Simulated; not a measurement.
Question: Ba (bcc (W type), space group No. 229) is relaxed with PBE in a plane-wave PAW code. What lattice parameters of the conventional cell result?

Answer: a = 5.020 Å.

Measured, for comparison: a (Å) 4.995 [static lattice; 0 K; as given in Gábor I. Csonka, John P. Perdew, Adrienn Ruzsinszky et al., Physical Review B (2009), arXiv:0903.4037] against 5.020. The calculation is for a static lattice.

Space group Im-3m (bcc (W type)). The PBE relaxation kept the symmetry of its start. Scalar-relativistic: spin–orbit coupling is off unless named, which matters more the heavier the elements.

Potentials: the later of the program's two PAW sets.
